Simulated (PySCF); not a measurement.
# H3N (ammonia) at PBE/6-31G

What is the vertical singlet–triplet gap of H3N (ammonia) at PBE/6-31G? Input form: a Python script.

Program for the calculation: PySCF 2.14.0.

### 1 The system as given

H3N: 4 atoms, total charge 0, spin state singlet. As SMILES, `N`. The shape is that of a GFN2-xTB optimisation.

Bond lengths: N1–H2 1.013 Å, N1–H3 1.013 Å, N1–H4 1.013 Å. Angles: H2–N1–H3 107.7°, H2–N1–H4 107.7°, H3–N1–H4 107.7°.

### 2 The energy at PBE/6-31G

The input, calc.py:

```python
# N
from pyscf import gto, dft

molecule = gto.M(
    atom=[
    ('N', (-0.068160, 0.242830, 0.108060)),
    ('H', (0.491930, -0.300470, 0.753380)),
    ('H', (-0.891960, -0.300620, -0.118350)),
    ('H', (0.468190, 0.358250, -0.743090)),
],
    verbose=4,
    max_memory=1860,
    basis='6-31g',
)

mf = dft.RKS(molecule, xc='pbe')
mf.conv_tol = 1e-10
mf.grids.level = 5
mf.kernel()
if not mf.converged:
    mf = mf.newton().run(mf.mo_coeff, mf.mo_occ)

energy = mf.e_tot
print('E(%s) = %.9f' % ('PBE', energy))
```

Started as:

```sh
$ OMP_NUM_THREADS=1 python calc.py
```

What it wrote:

```text
PySCF version 2.14.0

[INPUT] num. atoms = 4
[INPUT] num. electrons = 10
[INPUT] charge = 0
[INPUT] spin (= nelec alpha-beta = 2S) = 0
[INPUT] symmetry False subgroup None
[INPUT] Mole.unit = angstrom
[INPUT] Symbol           X                Y                Z      unit          X                Y                Z       unit  Magmom
[INPUT]  1 N     -0.068160000000   0.242830000000   0.108060000000 AA   -0.128803732650   0.458882194828   0.204203805021 Bohr   0.0
[INPUT]  2 H      0.491930000000  -0.300470000000   0.753380000000 AA    0.929612972457  -0.567806008648   1.423681867725 Bohr   0.0
[INPUT]  3 H     -0.891960000000  -0.300620000000  -0.118350000000 AA   -1.685560114067  -0.568089467567  -0.223649086842 Bohr   0.0
[INPUT]  4 H      0.468190000000   0.358250000000  -0.743090000000 AA    0.884750874260   0.676994384125  -1.404236585903 Bohr   0.0

nuclear repulsion = 11.9453068760726
number of shells = 11
number of NR pGTOs = 34
number of NR cGTOs = 15
basis = 6-31g
ecp = {}

******** <class 'pyscf.dft.rks.RKS'> ********
method = RKS
initial guess = minao
damping factor = 0
level_shift factor = 0
DIIS = <class 'pyscf.scf.diis.CDIIS'>
diis_start_cycle = 1
diis_space = 8
diis_damp = 0
SCF conv_tol = 1e-10
SCF conv_tol_grad = None
SCF max_cycles = 50
direct_scf = True
direct_scf_tol = 1e-13
XC library pyscf.dft.libxc version 7.0.0
    S. Lehtola, C. Steigemann, M. J.T. Oliveira, and M. A.L. Marques.,  SoftwareX 7, 1–5 (2018)
XC functionals = pbe
    J. P. Perdew, K. Burke, and M. Ernzerhof.,  Phys. Rev. Lett. 77, 3865 (1996)
    J. P. Perdew, K. Burke, and M. Ernzerhof.,  Phys. Rev. Lett. 78, 1396 (1997)
    J. P. Perdew, K. Burke, and M. Ernzerhof.,  Phys. Rev. Lett. 77, 3865 (1996)
    J. P. Perdew, K. Burke, and M. Ernzerhof.,  Phys. Rev. Lett. 78, 1396 (1997)
radial grids:
    Treutler-Ahlrichs [JCP 102, 346 (1995); DOI:10.1063/1.469408] (M4) radial grids

becke partition: Becke, JCP 88, 2547 (1988); DOI:10.1063/1.454033
pruning grids: <function nwchem_prune>
grids dens level: 5
symmetrized grids: False
atomic radii adjust function: <function treutler_atomic_radii_adjust>
small_rho_cutoff = 0
Set gradient conv threshold to 1e-05
Initial guess from minao.
tot grids = 112736
init E= -56.3767390113147
  HOMO = -0.315074016646281  LUMO = 0.0316613832511767  gap/eV = 9.43515
cycle= 1 E= -56.4034403837795  delta_E= -0.0267  |g|= 0.463  |ddm|= 1.47
  HOMO = -0.0629943813339782  LUMO = 0.0895858004225818  gap/eV = 4.15192
cycle= 2 E= -56.3214558023362  delta_E= 0.082  |g|= 0.755  |ddm|= 0.946
  HOMO = -0.182105617545552  LUMO = 0.0537123651821834  gap/eV = 6.41693
cycle= 3 E= -56.4520044069507  delta_E= -0.131  |g|= 0.00975  |ddm|= 0.619
  HOMO = -0.180858843340052  LUMO = 0.0555566397092422  gap/eV = 6.43319
cycle= 4 E= -56.4520375124988  delta_E= -3.31e-05  |g|= 0.000841  |ddm|= 0.0235
  HOMO = -0.180853813761007  LUMO = 0.0553326537416312  gap/eV = 6.42696
cycle= 5 E= -56.4520376965573  delta_E= -1.84e-07  |g|= 0.000142  |ddm|= 0.00132
  HOMO = -0.180896795008701  LUMO = 0.0553106308961018  gap/eV = 6.42753
cycle= 6 E= -56.452037701053  delta_E= -4.5e-09  |g|= 2.89e-06  |ddm|= 0.000105
  HOMO = -0.180896848360621  LUMO = 0.0553107633748708  gap/eV = 6.42754
cycle= 7 E= -56.4520377010551  delta_E= -2.07e-12  |g|= 1.02e-07  |ddm|= 2.88e-06
  HOMO = -0.180896881804976  LUMO = 0.0553107373676451  gap/eV = 6.42754
Extra cycle  E= -56.4520377010551  delta_E=    0  |g|= 8.65e-08  |ddm|= 2.08e-07
converged SCF energy = -56.4520377010551
E(PBE) = -56.452037701
```

Wall time 1.3 s (1 thread of Arm Neoverse V2, shared host); peak memory 0.16 GiB.

### 3 The triplet

The input, job.py:

```python
from pyscf import gto, dft

molecule = gto.M(
    atom='''
N   -0.068160   0.242830   0.108060
H    0.491930  -0.300470   0.753380
H   -0.891960  -0.300620  -0.118350
H    0.468190   0.358250  -0.743090
''',
    spin=2,
    verbose=3,
    basis='6-31g',
    max_memory=1860,
)

myscf = dft.UKS(molecule, xc='pbe')
myscf.conv_tol = 1e-10
myscf.grids.level = 5
myscf.kernel()
if not myscf.converged:
    myscf = myscf.newton().run(myscf.mo_coeff, myscf.mo_occ)

e_tot = myscf.e_tot
print(f'total energy: {e_tot:.8f} hartree')
```

Started as:

```sh
$ OMP_NUM_THREADS=1 python job.py
```

What it wrote:

```text
WARN: HOMO 0.0316613832511763 >= LUMO -0.315074016646282

WARN: HOMO -0.00587141538614566 >= LUMO -0.266865084440068

WARN: HOMO -0.00645821764524235 >= LUMO -0.266721223201235

WARN: HOMO -0.00595302819624166 >= LUMO -0.26476504487625

WARN: HOMO -0.00596585738617539 >= LUMO -0.264948434092055

WARN: HOMO -0.00598517078730643 >= LUMO -0.264945716036637

WARN: HOMO -0.00597906669268577 >= LUMO -0.2649453931907

WARN: HOMO -0.00597934439605319 >= LUMO -0.264945845881492

WARN: HOMO -0.00597938141684473 >= LUMO -0.264945854502163

converged SCF energy = -56.1965714961611  <S^2> = 2.0004402  2S+1 = 3.0002935
total energy: -56.19657150 hartree
```

Run time: 2 s. Hardware: 1 thread of Arm Neoverse V2, shared host; peak memory 0.17 GiB.

### 4 Results

At PBE/6-31G:

| quantity | value |
| --- | --- |
| singlet: total energy | -56.45204 Eh |
| singlet: dipole moment | 2.18 D |
| singlet: HOMO energy | -4.92 eV |
| singlet: LUMO energy | 1.51 eV |
| singlet: HOMO–LUMO gap | 6.43 eV |
| triplet: total energy | -56.19657 Eh |
| triplet: dipole moment | 0.24 D |
| triplet: HOMO energy (highest over α and β) | -0.16 eV |
| triplet: ⟨S²⟩ | 2.000 |
| vertical energy of the triplet above the singlet | 6.952 eV |

What this shows: At this shape the triplet lies 6.95 eV (671 kJ/mol) above the singlet.
